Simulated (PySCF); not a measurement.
# Solver options tried on PS, part 4 of 4

PySCF 2.14.0; each run moves one setting of the base script, with the edits that it forces.

## (6) Damping 0.5

Variant 4 changes damping: none → 0.5.

The input, input.py:

```python
from pyscf import gto, dft
from pyscf.geomopt.geometric_solver import optimize

mol = gto.M(
    atom='P 0 0 0; S 0 0 1.937',
    basis='6-311g**',
    charge=0,
    spin=1,
    verbose=4,
)
mf = dft.UKS(mol, xc='b3lyp5')
mf.damp = 0.5
mf.diis_start_cycle = 8
mf.kernel()
g = mf.nuc_grad_method()
g.grid_response = True
mol_eq = optimize(g.as_scanner(), maxsteps=30)
print('optimised geometry (angstrom)')
print(mol_eq.tostring('raw'))
print('orbital energies (hartree):', [e[max(0, n-3):n+3].round(4) for e, n in zip(mf.mo_energy, mol.nelec)])
```

Started as:

```sh
$ OMP_NUM_THREADS=1 python input.py
```

Log:

```text
[... 23 set-up lines left out, the same as in an earlier log ...]
damping factor = 0.5
[... 31 set-up lines left out, the same as in an earlier log ...]
init E= -739.512000303657

[... the frontier-level lines of each cycle are left out ...]

cycle= 1 E= -739.421879833961  delta_E= 0.0901  |g|= 0.216  |ddm|= 1.17
cycle= 2 E= -739.419765974666  delta_E= 0.00211  |g|= 0.203  |ddm|= 0.348
cycle= 3 E= -739.422027071795  delta_E= -0.00226  |g|= 0.186  |ddm|= 0.357
cycle= 4 E= -739.423931896188  delta_E= -0.0019  |g|= 0.182  |ddm|= 0.344
cycle= 5 E= -739.427430054948  delta_E= -0.0035  |g|= 0.164  |ddm|= 0.323
cycle= 6 E= -739.429858665728  delta_E= -0.00243  |g|= 0.155  |ddm|=  0.3
cycle= 7 E= -739.432659209388  delta_E= -0.0028  |g|= 0.14  |ddm|= 0.276
cycle= 8 E= -739.320648127308  delta_E= 0.112  |g|= 0.432  |ddm|= 0.522
cycle= 9 E= -738.956994586101  delta_E= 0.364  |g|= 0.843  |ddm|= 1.31
cycle= 10 E= -739.443145647458  delta_E= -0.486  |g|= 0.06  |ddm|= 0.903
cycle= 11 E= -739.445729442732  delta_E= -0.00258  |g|= 0.0167  |ddm|= 0.0935
cycle= 12 E= -739.445917923839  delta_E= -0.000188  |g|= 0.00115  |ddm|= 0.0167
cycle= 13 E= -739.445919467304  delta_E= -1.54e-06  |g|= 0.00103  |ddm|= 0.00285
cycle= 14 E= -739.445920584153  delta_E= -1.12e-06  |g|= 0.000417  |ddm|= 0.00139
cycle= 15 E= -739.445921054452  delta_E= -4.7e-07  |g|= 0.000155  |ddm|= 0.0012
cycle= 16 E= -739.445921280178  delta_E= -2.26e-07  |g|= 8.87e-05  |ddm|= 0.00118
cycle= 17 E= -739.44592133051  delta_E= -5.03e-08  |g|= 2.15e-05  |ddm|= 0.000656
cycle= 18 E= -739.44592133356  delta_E= -3.05e-09  |g|= 5.84e-06  |ddm|= 0.000171
cycle= 19 E= -739.445921333696  delta_E= -1.36e-10  |g|= 8.57e-07  |ddm|= 3.5e-05
Extra cycle  E= -739.445921333693  delta_E= 3.52e-12  |g|= 2.34e-06  |ddm|= 3.3e-06
converged SCF energy = -739.445921333693  <S^2> = 0.75366298  2S+1 = 2.0036596
Create scanner for <class 'pyscf.grad.uks.Gradients'>
Create scanner for <class 'pyscf.dft.uks.UKS'>
input.py

Current date and time:

#|     Arguments passed to driver run_optimizer():      |#
logIni                    <dir>
maxiter                   30
----------------------------------------------------------
Custom engine selected.
Bonds will be generated from interatomic distances less than 1.20 times sum of covalent radii
6 internal coordinates being used (instead of 6 Cartesians)
Internal coordinate system (atoms numbered from 1):
Distance 1-2
Translation-X 1-2
Translation-Y 1-2
Translation-Z 1-2
Rotation-A 1-2
Rotation-B 1-2
Rotation-C 1-2
> ===== Optimization Info: ====
> Job type: Energy minimization
> Maximum number of optimization cycles: 30
> Initial / maximum trust radius (Angstrom): 0.100 / 0.300
> Convergence Criteria:
> Will converge when all 5 criteria are reached:
>  |Delta-E| < 1.00e-06
>  RMS-Grad  < 3.00e-04
>  Max-Grad  < 4.50e-04
>  RMS-Disp  < 1.20e-03
>  Max-Disp  < 1.80e-03
> === End Optimization Info ===

Geometry optimization cycle 1
Cartesian coordinates (Angstrom)
 Atom        New coordinates             dX        dY        dZ
   P   0.000000   0.000000   0.000000    0.000000  0.000000  0.000000
   S   0.000000   0.000000   1.937000    0.000000  0.000000  0.000000

WARN: Mole.unit (angstrom) is changed to Bohr

New geometry
   1 P      0.000000000000   0.000000000000   0.000000000000 AA    0.000000000000   0.000000000000   0.000000000000 Bohr
   2 S      0.000000000000   0.000000000000   1.937000000000 AA    0.000000000000   0.000000000000   3.660399503283 Bohr

******** <class 'pyscf.scf.hf.UKS_Scanner'> ********
method = UKS_Scanner
initial guess = minao
damping factor = 0.5
level_shift factor = 0
DIIS = <class 'pyscf.scf.diis.CDIIS'>
diis_start_cycle = 8
diis_space = 8
diis_damp = 0
SCF conv_tol = 1e-09
SCF conv_tol_grad = None
SCF max_cycles = 50
direct_scf = True
direct_scf_tol = 1e-13
number electrons alpha = 16  beta = 15
XC library pyscf.dft.libxc version 7.0.0
    S. Lehtola, C. Steigemann, M. J.T. Oliveira, and M. A.L. Marques.,  SoftwareX 7, 1–5 (2018)
XC functionals = b3lyp5
    P. A. M. Dirac.,  Math. Proc. Cambridge Philos. Soc. 26, 376 (1930)
    F. Bloch.,  Z. Phys. 57, 545 (1929)
    A. D. Becke.,  Phys. Rev. A 38, 3098 (1988)
    C. Lee, W. Yang, and R. G. Parr.,  Phys. Rev. B 37, 785 (1988)
    B. Miehlich, A. Savin, H. Stoll, and H. Preuss.,  Chem. Phys. Lett. 157, 200 (1989)
    S. H. Vosko, L. Wilk, and M. Nusair.,  Can. J. Phys. 58, 1200 (1980)
radial grids:
    Treutler-Ahlrichs [JCP 102, 346 (1995); DOI:10.1063/1.469408] (M4) radial grids

becke partition: Becke, JCP 88, 2547 (1988); DOI:10.1063/1.454033
pruning grids: <function nwchem_prune>
grids dens level: 3
symmetrized grids: False
atomic radii adjust function: <function treutler_atomic_radii_adjust>
small_rho_cutoff = 0
Set gradient conv threshold to 3.16228e-05
tot grids = 38064
init E= -739.445921333693
cycle= 1 E= -739.445921333665  delta_E= 2.75e-11  |g|= 6.8e-06  |ddm|= 8.7e-06
Extra cycle  E= -739.445921333445  delta_E= 2.2e-10  |g|= 1.93e-05  |ddm|= 2.45e-05
converged SCF energy = -739.445921333445  <S^2> = 0.75366299  2S+1 = 2.0036596

******** <class 'pyscf.grad.rhf.Gradients_Scanner'> for <class 'pyscf.scf.hf.UKS_Scanner'> ********
unit = Eh/Bohr
grid_response = True
--------------- UKS_Scanner gradients ---------------
         x                y                z
0 P    -0.0000000000     0.0000000000    -0.0109289363
1 S     0.0000000000    -0.0000000000     0.0109289363
----------------------------------------------
cycle 1: E = -739.445921333  dE = -739.446  norm(grad) = 0.0154558
Step    0 : Gradient = 1.093e-02/1.093e-02 (rms/max) Energy = -739.4459213334
Hessian Eigenvalues: 5.00000e-02 5.00000e-02 5.00000e-02 ... 5.00000e-02 5.00000e-02 4.29431e-01

Geometry optimization cycle 2
Cartesian coordinates (Angstrom)
 Atom        New coordinates             dX        dY        dZ
   P   0.000000  -0.000000   0.006734    0.000000 -0.000000  0.006734
   S  -0.000000   0.000000   1.930266   -0.000000  0.000000 -0.006734
New geometry
   1 P      0.000000000000  -0.000000000000   0.006733735259 AA    0.000000000000  -0.000000000000   0.012724915435 Bohr
   2 S     -0.000000000000   0.000000000000   1.930266264741 AA   -0.000000000000   0.000000000000   3.647674587847 Bohr

******** <class 'pyscf.scf.hf.UKS_Scanner'> ********
method = UKS_Scanner
initial guess = minao
damping factor = 0.5
level_shift factor = 0
DIIS = <class 'pyscf.scf.diis.CDIIS'>
diis_start_cycle = 8
diis_space = 8
diis_damp = 0
SCF conv_tol = 1e-09
SCF conv_tol_grad = None
SCF max_cycles = 50
direct_scf = True
direct_scf_tol = 1e-13
number electrons alpha = 16  beta = 15
XC library pyscf.dft.libxc version 7.0.0
    S. Lehtola, C. Steigemann, M. J.T. Oliveira, and M. A.L. Marques.,  SoftwareX 7, 1–5 (2018)
XC functionals = b3lyp5
    P. A. M. Dirac.,  Math. Proc. Cambridge Philos. Soc. 26, 376 (1930)
    F. Bloch.,  Z. Phys. 57, 545 (1929)
    A. D. Becke.,  Phys. Rev. A 38, 3098 (1988)
    C. Lee, W. Yang, and R. G. Parr.,  Phys. Rev. B 37, 785 (1988)
    B. Miehlich, A. Savin, H. Stoll, and H. Preuss.,  Chem. Phys. Lett. 157, 200 (1989)
    S. H. Vosko, L. Wilk, and M. Nusair.,  Can. J. Phys. 58, 1200 (1980)
radial grids:
    Treutler-Ahlrichs [JCP 102, 346 (1995); DOI:10.1063/1.469408] (M4) radial grids

becke partition: Becke, JCP 88, 2547 (1988); DOI:10.1063/1.454033
pruning grids: <function nwchem_prune>
grids dens level: 3
symmetrized grids: False
atomic radii adjust function: <function treutler_atomic_radii_adjust>
small_rho_cutoff = 0
Set gradient conv threshold to 3.16228e-05
tot grids = 38064
init E= -739.45178925958
cycle= 1 E= -739.446082976459  delta_E= 0.00571  |g|= 0.00553  |ddm|= 0.017
cycle= 2 E= -739.446098467775  delta_E= -1.55e-05  |g|= 0.0033  |ddm|= 0.00806
cycle= 3 E= -739.446100020357  delta_E= -1.55e-06  |g|= 0.00268  |ddm|= 0.00537
cycle= 4 E= -739.446101090976  delta_E= -1.07e-06  |g|= 0.00243  |ddm|= 0.00487
cycle= 5 E= -739.44610191838  delta_E= -8.27e-07  |g|= 0.00214  |ddm|= 0.00427
cycle= 6 E= -739.446102569758  delta_E= -6.51e-07  |g|= 0.00191  |ddm|= 0.00382
cycle= 7 E= -739.446103082574  delta_E= -5.13e-07  |g|= 0.0017  |ddm|= 0.00339
cycle= 8 E= -739.446090204419  delta_E= 1.29e-05  |g|= 0.00471  |ddm|= 0.00603
cycle= 9 E= -739.44598983814  delta_E= 0.0001  |g|= 0.0131  |ddm|= 0.0168
cycle= 10 E= -739.446105014906  delta_E= -0.000115  |g|= 1.51e-05  |ddm|= 0.0123
cycle= 11 E= -739.446105016079  delta_E= -1.17e-09  |g|= 1.08e-05  |ddm|= 5.41e-05
cycle= 12 E= -739.446105016984  delta_E= -9.04e-10  |g|= 5.74e-06  |ddm|= 6.8e-05
Extra cycle  E= -739.44610501708  delta_E= -9.64e-11  |g|= 8.21e-06  |ddm|= 2.01e-05
converged SCF energy = -739.44610501708  <S^2> = 0.75350839  2S+1 = 2.0035053

******** <class 'pyscf.grad.rhf.Gradients_Scanner'> for <class 'pyscf.scf.hf.UKS_Scanner'> ********
unit = Eh/Bohr
grid_response = True
--------------- UKS_Scanner gradients ---------------
         x                y                z
0 P     0.0000000000     0.0000000000    -0.0034212989
1 S    -0.0000000000    -0.0000000000     0.0034212989
----------------------------------------------
cycle 2: E = -739.446105017  dE = -0.000183684  norm(grad) = 0.00483845
Step    1 : Displace = 6.734e-03/6.734e-03 (rms/max) Trust = 1.000e-01 (=) Grad = 3.421e-03/3.421e-03 (rms/max) E (change) = -739.4461050171 (-1.837e-04) Quality = 1.321
Hessian Eigenvalues: 5.00000e-02 5.00000e-02 5.00000e-02 ... 5.00000e-02 5.00000e-02 2.94998e-01

Geometry optimization cycle 3
Cartesian coordinates (Angstrom)
 Atom        New coordinates             dX        dY        dZ
   P  -0.000000  -0.000000   0.009802   -0.000000 -0.000000  0.003069
   S   0.000000   0.000000   1.927198    0.000000  0.000000 -0.003069
New geometry
   1 P     -0.000000000000  -0.000000000000   0.009802359952 AA   -0.000000000000  -0.000000000000   0.018523775684 Bohr
   2 S      0.000000000000   0.000000000000   1.927197640048 AA    0.000000000000   0.000000000000   3.641875727599 Bohr

******** <class 'pyscf.scf.hf.UKS_Scanner'> ********
method = UKS_Scanner
initial guess = minao
damping factor = 0.5
level_shift factor = 0
DIIS = <class 'pyscf.scf.diis.CDIIS'>
diis_start_cycle = 8
diis_space = 8
diis_damp = 0
SCF conv_tol = 1e-09
SCF conv_tol_grad = None
SCF max_cycles = 50
direct_scf = True
direct_scf_tol = 1e-13
number electrons alpha = 16  beta = 15
XC library pyscf.dft.libxc version 7.0.0
    S. Lehtola, C. Steigemann, M. J.T. Oliveira, and M. A.L. Marques.,  SoftwareX 7, 1–5 (2018)
XC functionals = b3lyp5
    P. A. M. Dirac.,  Math. Proc. Cambridge Philos. Soc. 26, 376 (1930)
    F. Bloch.,  Z. Phys. 57, 545 (1929)
    A. D. Becke.,  Phys. Rev. A 38, 3098 (1988)
    C. Lee, W. Yang, and R. G. Parr.,  Phys. Rev. B 37, 785 (1988)
    B. Miehlich, A. Savin, H. Stoll, and H. Preuss.,  Chem. Phys. Lett. 157, 200 (1989)
    S. H. Vosko, L. Wilk, and M. Nusair.,  Can. J. Phys. 58, 1200 (1980)
radial grids:
    Treutler-Ahlrichs [JCP 102, 346 (1995); DOI:10.1063/1.469408] (M4) radial grids

becke partition: Becke, JCP 88, 2547 (1988); DOI:10.1063/1.454033
pruning grids: <function nwchem_prune>
grids dens level: 3
symmetrized grids: False
atomic radii adjust function: <function treutler_atomic_radii_adjust>
small_rho_cutoff = 0
Set gradient conv threshold to 3.16228e-05
tot grids = 38064
init E= -739.448711092604
cycle= 1 E= -739.446119461548  delta_E= 0.00259  |g|= 0.0025  |ddm|= 0.00781
cycle= 2 E= -739.446122694957  delta_E= -3.23e-06  |g|= 0.00146  |ddm|= 0.00362
cycle= 3 E= -739.446123025391  delta_E= -3.3e-07  |g|= 0.00116  |ddm|= 0.00235
cycle= 4 E= -739.446123247157  delta_E= -2.22e-07  |g|= 0.00104  |ddm|= 0.0021
cycle= 5 E= -739.446123414015  delta_E= -1.67e-07  |g|= 0.000902  |ddm|= 0.00182
cycle= 6 E= -739.446123541536  delta_E= -1.28e-07  |g|= 0.000792  |ddm|= 0.0016
cycle= 7 E= -739.446123639234  delta_E= -9.77e-08  |g|= 0.000695  |ddm|= 0.0014
cycle= 8 E= -739.446121529436  delta_E= 2.11e-06  |g|= 0.00191  |ddm|= 0.00246
cycle= 9 E= -739.446105467671  delta_E= 1.61e-05  |g|= 0.00527  |ddm|= 0.00676
cycle= 10 E= -739.446123962349  delta_E= -1.85e-05  |g|= 6.43e-06  |ddm|= 0.00496
cycle= 11 E= -739.446123962697  delta_E= -3.47e-10  |g|= 3.48e-06  |ddm|= 3.99e-05
Extra cycle  E= -739.446123962754  delta_E= -5.68e-11  |g|= 3.53e-06  |ddm|= 1.28e-05
converged SCF energy = -739.446123962754  <S^2> = 0.75344142  2S+1 = 2.0034385

******** <class 'pyscf.grad.rhf.Gradients_Scanner'> for <class 'pyscf.scf.hf.UKS_Scanner'> ********
unit = Eh/Bohr
grid_response = True
--------------- UKS_Scanner gradients ---------------
         x                y                z
0 P     0.0000000000    -0.0000000000     0.0001723463
1 S    -0.0000000000     0.0000000000    -0.0001723463
----------------------------------------------
cycle 3: E = -739.446123963  dE = -1.89457e-05  norm(grad) = 0.000243734
Step    2 : Displace = 3.069e-03/3.069e-03 (rms/max) Trust = 1.414e-01 (+) Grad = 1.723e-04/1.723e-04 (rms/max) E (change) = -739.4461239628 (-1.895e-05) Quality = 0.955
Hessian Eigenvalues: 5.00000e-02 5.00000e-02 5.00000e-02 ... 5.00000e-02 5.00000e-02 3.09858e-01

Geometry optimization cycle 4
Cartesian coordinates (Angstrom)
 Atom        New coordinates             dX        dY        dZ
   P  -0.000000  -0.000000   0.009655   -0.000000  0.000000 -0.000147
   S   0.000000   0.000000   1.927345    0.000000 -0.000000  0.000147
New geometry
   1 P     -0.000000000000  -0.000000000000   0.009655192955 AA   -0.000000000000  -0.000000000000   0.018245670366 Bohr
   2 S      0.000000000000   0.000000000000   1.927344807046 AA    0.000000000000   0.000000000000   3.642153832919 Bohr

******** <class 'pyscf.scf.hf.UKS_Scanner'> ********
method = UKS_Scanner
initial guess = minao
damping factor = 0.5
level_shift factor = 0
DIIS = <class 'pyscf.scf.diis.CDIIS'>
diis_start_cycle = 8
diis_space = 8
diis_damp = 0
SCF conv_tol = 1e-09
SCF conv_tol_grad = None
SCF max_cycles = 50
direct_scf = True
direct_scf_tol = 1e-13
number electrons alpha = 16  beta = 15
XC library pyscf.dft.libxc version 7.0.0
    S. Lehtola, C. Steigemann, M. J.T. Oliveira, and M. A.L. Marques.,  SoftwareX 7, 1–5 (2018)
XC functionals = b3lyp5
    P. A. M. Dirac.,  Math. Proc. Cambridge Philos. Soc. 26, 376 (1930)
    F. Bloch.,  Z. Phys. 57, 545 (1929)
    A. D. Becke.,  Phys. Rev. A 38, 3098 (1988)
    C. Lee, W. Yang, and R. G. Parr.,  Phys. Rev. B 37, 785 (1988)
    B. Miehlich, A. Savin, H. Stoll, and H. Preuss.,  Chem. Phys. Lett. 157, 200 (1989)
    S. H. Vosko, L. Wilk, and M. Nusair.,  Can. J. Phys. 58, 1200 (1980)
radial grids:
    Treutler-Ahlrichs [JCP 102, 346 (1995); DOI:10.1063/1.469408] (M4) radial grids

becke partition: Becke, JCP 88, 2547 (1988); DOI:10.1063/1.454033
pruning grids: <function nwchem_prune>
grids dens level: 3
symmetrized grids: False
atomic radii adjust function: <function treutler_atomic_radii_adjust>
small_rho_cutoff = 0
Set gradient conv threshold to 3.16228e-05
tot grids = 38064
init E= -739.446000557022
cycle= 1 E= -739.44612400004  delta_E= -0.000123  |g|= 0.000116  |ddm|= 0.000374
cycle= 2 E= -739.446124007287  delta_E= -7.25e-09  |g|= 6.47e-05  |ddm|= 0.000165
cycle= 3 E= -739.446124007935  delta_E= -6.48e-10  |g|= 5.1e-05  |ddm|= 0.000103
cycle= 4 E= -739.446124008359  delta_E= -4.24e-10  |g|= 4.57e-05  |ddm|= 9.23e-05
cycle= 5 E= -739.446124008677  delta_E= -3.18e-10  |g|= 3.97e-05  |ddm|= 7.99e-05
cycle= 6 E= -739.446124008922  delta_E= -2.44e-10  |g|= 3.49e-05  |ddm|= 7.04e-05
cycle= 7 E= -739.446124009109  delta_E= -1.87e-10  |g|= 3.06e-05  |ddm|= 6.16e-05
Extra cycle  E= -739.446124004996  delta_E= 4.11e-09  |g|= 8.43e-05  |ddm|= 0.000108
converged SCF energy = -739.446124004996  <S^2> = 0.75344215  2S+1 = 2.0034392

******** <class 'pyscf.grad.rhf.Gradients_Scanner'> for <class 'pyscf.scf.hf.UKS_Scanner'> ********
unit = Eh/Bohr
grid_response = True
--------------- UKS_Scanner gradients ---------------
         x                y                z
0 P     0.0000000000    -0.0000000000    -0.0000085186
1 S    -0.0000000000     0.0000000000     0.0000085186
----------------------------------------------
cycle 4: E = -739.446124005  dE = -4.22422e-08  norm(grad) = 1.20472e-05
Step    3 : Displace = 1.472e-04/1.472e-04 (rms/max) Trust = 2.000e-01 (+) Grad = 8.519e-06/8.519e-06 (rms/max) E (change) = -739.4461240050 (-4.224e-08) Quality = 0.881
Hessian Eigenvalues: 5.00000e-02 5.00000e-02 5.00000e-02 ... 5.00000e-02 5.00000e-02 3.09858e-01
Converged! =D

    #| If this code has benefited your research, please support us by citing: |#
    #| Wang, L.-P.; Song, C.C. (2016) "Geometry optimization made simple with |#
    #| translation and rotation coordinates", J. Chem, Phys. 144, 214108.     |#
    #|                                     |#
optimised geometry (angstrom)
P          -0.00000000       -0.00000000        0.00965519
S           0.00000000        0.00000000        1.92734481
orbital energies (hartree): [array([-0.3396, -0.3298, -0.2044, -0.1453,  0.0075,  0.1303]), array([-0.3391, -0.3256, -0.304 , -0.1364, -0.1102,  0.0145])]
```

Run time: 17 s. Hardware: 1 thread of Arm Neoverse V1, shared host.

Result: at the starting geometry E(SCF) = -739.445921 Eh (no change), 19 cycles, ⟨S²⟩ = 0.754, optimised bond 1.918 Å in 4 steps; the optimisation lowers the energy by 0.006 eV.

The script also starts DIIS later, which adds to the count of cycles.

The steps of the relaxation:

| step | energy from step 1 (hartree) |
| --- | --- |
| 1 | 0.000000 |
| 2 | -0.000184 |
| 3 | -0.000203 |
| 4 | -0.000203 |

The bond:

| bond | before (Å) | after (Å) | change (Å) |
| --- | --- | --- | --- |
| P1–S2 | 1.937 | 1.918 | -0.019 |

## (7) Side by side

The summary covers parts 1 to 4.

| run | E(SCF) (hartree) | from base (eV) | cycles | gap, α spin (eV) | after the SCF |
| --- | --- | --- | --- | --- | --- |
| base | -739.445921 | 0 | 12 | 1.61 | bond 1.918 Å, -0.006 eV |
| convergence threshold 1e-07 hartree | -739.445921 | 0.0000 | 10 | 1.61 | bond 1.918 Å, -0.006 eV |
| DIIS space 12 | -739.445921 | 0.0000 | 12 | 1.61 | bond 1.918 Å, -0.006 eV |
| damping 0.2 | -739.445921 | 0.0000 | 21 | 1.61 | bond 1.918 Å, -0.006 eV |
| damping 0.5 | -739.445921 | 0.0000 | 19 | 1.61 | bond 1.918 Å, -0.006 eV |

SCF columns refer to the geometry typed in the script.

Wall time on 1 thread of Arm Neoverse V1, shared host, start-up included: base 14 s; convergence threshold 1e-07 hartree 12 s; DIIS space 12 14 s; damping 0.2 21 s; damping 0.5 17 s.

Distance from each run's final energy (log10 hartree) by cycle:

| run | cycle 1 | cycle 2 | cycle 3 | cycle 5 | cycle 8 | cycle 12 |
| --- | --- | --- | --- | --- | --- | --- |
| base | -1.6 | -0.7 | -2.9 | -5.2 | -6.4 | -10.8 |
| convergence threshold 1e-07 hartree | -1.6 | -0.7 | -2.9 | -5.2 | -6.4 | done |
| DIIS space 12 | -1.6 | -0.7 | -2.9 | -5.2 | -6.4 | < -11 |
| damping 0.2 | -1.6 | -0.9 | -0.5 | 0.4 | 1.1 | -2.5 |
| damping 0.5 | -1.6 | -1.6 | -1.6 | -1.7 | -0.9 | -5.5 |

The SCF energy stays the same, to the digits that matter, with convergence threshold 1e-07 hartree or DIIS space 12 or damping 0.2 or damping 0.5. The base needs 12 cycles and the run with damping 0.2 needs 21.
